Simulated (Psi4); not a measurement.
**C3H6O (propionaldehyde) at M06-2X/cc-pVDZ**

What is the vertical singlet–triplet gap of C3H6O (propionaldehyde) at M06-2X/cc-pVDZ? 

The calculation is run with Psi4 1.11.

**What is known from experiment.**

Propanal, $\mathrm{C_3H_6O}$: measurements on the syn conformer, with gauche for comparison

Millimetre and submillimetre spectroscopy of commercial propanal vapour at about 2 Pa gives the rotational constants of both conformers. For syn, the lower in energy, the vibrational ground state has $A = 16669.62642 \pm 0.00015$, $B = 5893.503711 \pm 0.000049$ and $C = 4598.982111 \pm 0.000048$ MHz, in Watson's A reduction and with one-standard-deviation uncertainties [1]. For gauche, the constants are $A = 26250.664 \pm 0.015$, $B = 4314.9205 \pm 0.0012$ and $C = 4148.0185 \pm 0.0012$ MHz; these are means over the two ground-state substates, fitted in the S reduction [1]. Zero-point motion separates all these constants from those of a static equilibrium geometry by far more than the fit uncertainties, typically by something of the order of 1%.

Stark-effect measurements, quoted from earlier work, give syn dipole components of 1.71 D along the $a$ axis and 1.85 D along $b$; the $c$ component vanishes by the $C_S$ symmetry [1]. The $a$ component of gauche, also an earlier result, is $2.645 \pm 0.005$ D [1]. Each component refers to the principal axes of its own conformer, so the two $a$ values are not rival measurements of one quantity.

Far-infrared spectroscopy, again earlier work, places the first excited aldehyde torsion of syn $135.1\ \mathrm{cm^{-1}}$ above the ground state, and the first excited methyl torsion at $219.9\ \mathrm{cm^{-1}}$ [1]. The methyl-torsion assignments of syn and gauche were interchanged between one earlier study and another [1].

Reflection-absorption infrared spectroscopy of propanal ice exposed to hydrogen atoms at 10 K, followed through an annealing series, shows a band at $860\ \mathrm{cm^{-1}}$ assigned to the $\mathrm{CH_3}$ rocking mode of propanal [2]. This value belongs to the condensed phase, not to the free molecule.

Sources

[1] "Millimeter and Submillimeter Wave Spectroscopy of Propanal" (2017, arXiv:1707.02148)
[2] "Formation of interstellar propanal and 1-propanol ice: a pathway involving solid-state CO hydrogenation" (2019, arXiv:1905.07801)

The runs below aren't set against these values.

**1. The system as given**

The species is C3H6O (10 atoms), meant as a singlet with charge 0. SMILES: `CCC=O`. The shape is that of a PBE0-D4/def2-TZVP optimisation. This is one conformer, not always the lowest.

Bond lengths: C1–C2 1.524 Å, C2–C3 1.499 Å, C3–O4 1.200 Å, C1–H5 1.091 Å, C1–H6 1.093 Å, C1–H7 1.092 Å, C2–H8 1.091 Å, C2–H9 1.098 Å, C3–H10 1.115 Å. Some angles: C1–C2–C3 111.5°, C2–C3–O4 125.2°, C1–C2–H8 112.1°, C1–C2–H9 109.4°, C3–C2–H8 108.7°, C3–C2–H9 106.9°, C2–C1–H5 110.8°, C2–C1–H6 111.3°, C2–C1–H7 111.1°, C2–C3–H10 114.5°.

**2. Energy and forces at M06-2X/cc-pVDZ**

The input, c3h6o.xyz:

```xyz
10
C3H6O
C     -0.707700     0.551310     0.734520
C      0.009990    -0.611320     0.059310
C      0.904630    -0.138160    -1.046290
O      0.876860    -0.536860    -2.177460
H     -1.291210     0.203260     1.587990
H      0.002580     1.297550     1.100060
H     -1.389300     1.048470     0.041120
H     -0.687970    -1.346680    -0.344940
H      0.650120    -1.119310     0.792320
H      1.632020     0.651720    -0.746620
```

The input, calc.py:

```python
import psi4

psi4.set_memory(2200000000)
psi4.set_num_threads(1)
psi4.core.set_output_file('run.log', False)

with open('c3h6o.xyz') as f:
    atoms = ''.join(f.readlines()[2:])
molecule = psi4.geometry('0 1\n' + atoms + 'symmetry c1\nno_reorient\nno_com')

options = {'basis': 'cc-pVDZ', 'puream': True, 'e_convergence': 1e-09, 'd_convergence': 1e-08, 'scf_type': 'pk', 'dft_radial_points': 99, 'dft_spherical_points': 590}
psi4.set_options(options)

E, wfn = psi4.gradient("m06-2x", molecule=molecule, return_wfn=True)
psi4.oeprop(wfn, "QUADRUPOLE", "DIPOLE", "WIBERG_LOWDIN_INDICES", title="M06-2X")
print('gradient / Eh bohr^-1')
print(E.np.round(6))
print(f'energy = {wfn.energy():.10f} Eh')
```

Started as:

```sh
$ python calc.py
```

run.log:

```text
[...]
  Running in c1 symmetry.
[...]
  Nuclear repulsion =  117.065189229415580
[...]
  Multiplicity = 1
[...]
  Nalpha       = 16
  Nbeta        = 16
[...]
    Number of basis functions: 86
[...]
   @RKS iter   1:  -192.86300096138407   -3.90858e-01   7.28347e-03 ADIIS/DIIS
[...]
   @RKS iter  12:  -193.06109895524125   -3.86535e-12   5.66566e-09 DIIS
[...]
    Orbital Energies [Eh]
    ---------------------
    Doubly Occupied:
       1A    -19.635596     2A    -10.635711     3A    -10.557801
       4A    -10.555544     5A     -1.173346     6A     -0.890498
       7A     -0.749928     8A     -0.656798     9A     -0.557642
      10A     -0.528589    11A     -0.513682    12A     -0.475647
      13A     -0.448817    14A     -0.428427    15A     -0.413504
      16A     -0.319135
[...]
  @RKS Final Energy:  -193.06109895524125
   => Energetics <=
    Nuclear Repulsion Energy =            117.0651892294155800
    One-Electron Energy =                -492.4381959541798324
    Two-Electron Energy =                 195.3389877307529900
    DFT Exchange-Correlation Energy =     -13.0270799612299868
    Empirical Dispersion Energy =           0.0000000000000000
    VV10 Nonlocal Energy =                  0.0000000000000000
    Total Energy =                       -193.0610989552412491
[...]
  -Total Gradient:
     Atom            X                  Y                   Z
    ------   -----------------  -----------------  -----------------
       1       -0.000499288178     0.001354228597     0.000677565104
       2        0.000616780423    -0.000573504239    -0.002103928660
       3       -0.000930002410    -0.001710940355    -0.000918200781
       4        0.000736297173     0.002903818558     0.006266695390
       5        0.002531775446     0.001562137884    -0.003734659609
       6       -0.003480552700    -0.003292497907    -0.001603268478
       7        0.003013892138    -0.002227056564     0.003301619381
       8        0.002786274906     0.002989969519     0.002467903836
       9       -0.002351401701     0.001896741395    -0.002805273296
      10       -0.002422072272    -0.002903495217    -0.001539618614
[...]
 Multipole Moments:
 ------------------------------------------------------------------------------------
     Multipole            Electronic (a.u.)      Nuclear  (a.u.)        Total (a.u.)
 ------------------------------------------------------------------------------------
 L = 1.  Multiply by 2.5417464519 to convert [e a0] to [Debye]
 Dipole X            :        -13.7128189           13.5543252           -0.1584937
 Dipole Y            :          9.2093042           -8.9741015            0.2352027
 Dipole Z            :         32.2049852          -31.1890037            1.0159814
 Magnitude           :                                                    1.0548265
 L = 2.  Multiply by 1.3450342976 to convert [e a0^2] to [Debye ang]
 Quadrupole XX       :        -94.0281695           75.7910917          -18.2370777
 Quadrupole XY       :         26.6907444          -26.2361096            0.4546349
[...]
```

The script printed:

```text
gradient / Eh bohr^-1
[[-0.000499  0.001354  0.000678]
 [ 0.000617 -0.000574 -0.002104]
 [-0.00093  -0.001711 -0.000918]
 [ 0.000736  0.002904  0.006267]
 [ 0.002532  0.001562 -0.003735]
 [-0.003481 -0.003292 -0.001603]
 [ 0.003014 -0.002227  0.003302]
 [ 0.002786  0.00299   0.002468]
 [-0.002351  0.001897 -0.002805]
 [-0.002422 -0.002903 -0.00154 ]]
energy = -193.0610989552 Eh
```

Wall time 76 s (1 thread of AMD EPYC 7R43 (Zen 3), shared host); peak memory 1.4 GiB.

**3. The triplet**

The input, job.py:

```python
import psi4

psi4.set_memory('2200 MB')
psi4.set_num_threads(1)
psi4.core.set_output_file('output.dat', False)

m = psi4.geometry("""
0 3
C     -0.707700     0.551310     0.734520
C      0.009990    -0.611320     0.059310
C      0.904630    -0.138160    -1.046290
O      0.876860    -0.536860    -2.177460
H     -1.291210     0.203260     1.587990
H      0.002580     1.297550     1.100060
H     -1.389300     1.048470     0.041120
H     -0.687970    -1.346680    -0.344940
H      0.650120    -1.119310     0.792320
H      1.632020     0.651720    -0.746620
symmetry c1
""")

psi4.set_options({
    'basis': 'cc-pVDZ',
    'reference': 'uks',
    'puream': True,
    'e_convergence': 1e-09,
    'd_convergence': 1e-08,
    'scf_type': 'pk',
    'dft_radial_points': 99,
    'dft_spherical_points': 590,
    'maxiter': 100,
})

e_tot, wfn = psi4.gradient("M06-2X", molecule=m, return_wfn=True)
psi4.oeprop(wfn, "MAYER_INDICES", "WIBERG_LOWDIN_INDICES", "MULLIKEN_CHARGES")
print('gradient / Eh bohr^-1')
print(e_tot.np.round(6))
print(f'energy = {wfn.energy():.10f} Eh')
for k, v in sorted(psi4.core.scalar_variables().items()):
    print(f'{k:45s} {v:18.10f}')
```

Started as:

```sh
$ python job.py
```

output.dat, cut to the lines that bear on the results:

```text
[...]
  Running in c1 symmetry.
[...]
  Nuclear repulsion =  117.065189229415580
[...]
  Multiplicity = 3
[...]
  Nalpha       = 17
  Nbeta        = 15
[...]
    Number of basis functions: 86
[...]
   @UKS iter   1:  -192.73365367214569   -2.61510e-01   6.57802e-03 DIIS/ADIIS
[...]
   @UKS iter  16:  -192.91837945381667   -7.92966e-12   6.52321e-09 DIIS
[...]
   @S^2 Observed:                2.005462817E+00
[...]
  @UKS Final Energy:  -192.91837945381667
   => Energetics <=
    Nuclear Repulsion Energy =            117.0651892294155800
    One-Electron Energy =                -492.2191177050256101
    Two-Electron Energy =                 195.2521785730932322
    DFT Exchange-Correlation Energy =     -13.0166295512998627
    Empirical Dispersion Energy =           0.0000000000000000
    VV10 Nonlocal Energy =                  0.0000000000000000
    Total Energy =                       -192.9183794538166694
  UHF NO Occupations:
  HONO-2 :   15  A 1.9988812
  HONO-1 :   16  A 1.0000000
[...]
 Multipole Moments:
[...]
  -Total Gradient:
     Atom            X                  Y                   Z
    ------   -----------------  -----------------  -----------------
       1        0.002212588073     0.002385933142     0.001990051189
       2        0.001349326309    -0.000010152901    -0.008728343886
       3       -0.014427824832    -0.060978895901    -0.126407127485
       4        0.002893823686     0.048097741612     0.133810160498
       5        0.003369469708     0.002828807056    -0.005886810426
       6       -0.003897181301    -0.002313376483    -0.000901632743
       7        0.002198531830    -0.002228731143     0.003818310991
       8        0.003689289293     0.002673468954     0.001169917896
       9        0.001103126346     0.005050408010    -0.005381024123
      10        0.001503879217     0.004501693903     0.006542417604
[...]
  Mulliken Charges: (a.u.)
[...]
```

The script printed:

```text
gradient / Eh bohr^-1
[[ 2.21300e-03  2.38600e-03  1.99000e-03]
 [ 1.34900e-03 -1.00000e-05 -8.72800e-03]
 [-1.44280e-02 -6.09790e-02 -1.26407e-01]
 [ 2.89400e-03  4.80980e-02  1.33810e-01]
 [ 3.36900e-03  2.82900e-03 -5.88700e-03]
 [-3.89700e-03 -2.31300e-03 -9.02000e-04]
 [ 2.19900e-03 -2.22900e-03  3.81800e-03]
 [ 3.68900e-03  2.67300e-03  1.17000e-03]
 [ 1.10300e-03  5.05000e-03 -5.38100e-03]
 [ 1.50400e-03  4.50200e-03  6.54200e-03]]
energy = -192.9183794538 Eh
CURRENT ENERGY                                   -192.9183794538
CURRENT REFERENCE ENERGY                         -192.9183794538
DD SOLVATION ENERGY                                 0.0000000000
DFT FUNCTIONAL TOTAL ENERGY                      -192.9183794538
DFT TOTAL ENERGY                                 -192.9183794538
DFT VV10 ENERGY                                     0.0000000000
DFT XC ENERGY                                     -13.0166295513
GRID ELECTRONS ALPHA                               16.9999989916
GRID ELECTRONS BETA                                14.9999992349
GRID ELECTRONS TOTAL                               31.9999982265
NUCLEAR REPULSION ENERGY                          117.0651892294
ONE-ELECTRON ENERGY                              -492.2191177050
PCM POLARIZATION ENERGY                             0.0000000000
PE ENERGY                                           0.0000000000
SCF ITERATION ENERGY                             -192.9183794538
SCF ITERATIONS                                     16.0000000000
SCF TOTAL ENERGY                                 -192.9183794538
TWO-ELECTRON ENERGY                               195.2521785731
XC GRID RADIAL POINTS                              99.0000000000
XC GRID SPHERICAL POINTS                          590.0000000000
XC GRID TOTAL POINTS                           549989.0000000000
```

It took 2.6 min on 1 thread of AMD EPYC 7R43 (Zen 3), shared host; peak memory 1.4 GiB.

**4. What came out**

At M06-2X/cc-pVDZ:

| quantity | value |
| --- | --- |
| singlet: total energy | -193.06110 Eh |
| singlet: dipole moment | 2.68 D |
| singlet: HOMO energy | -8.68 eV |
| singlet: LUMO energy | 0.79 eV |
| singlet: HOMO–LUMO gap | 9.47 eV |
| singlet: largest force on an atom | 0.357 eV/Å |
| triplet: total energy | -192.91838 Eh |
| triplet: dipole moment | 1.58 D |
| triplet: HOMO energy (highest over α and β) | -4.57 eV |
| triplet: LUMO energy (lowest over α and β) | -2.95 eV |
| triplet: ⟨S²⟩ | 2.005 |
| triplet: largest force on an atom | 7.313 eV/Å |
| vertical energy of the triplet above the singlet | 3.884 eV |

At this shape the triplet lies 3.88 eV (375 kJ/mol) above the singlet. The largest force (singlet) is 0.36 eV/Å: the shape isn't a stationary point for this species at this level.
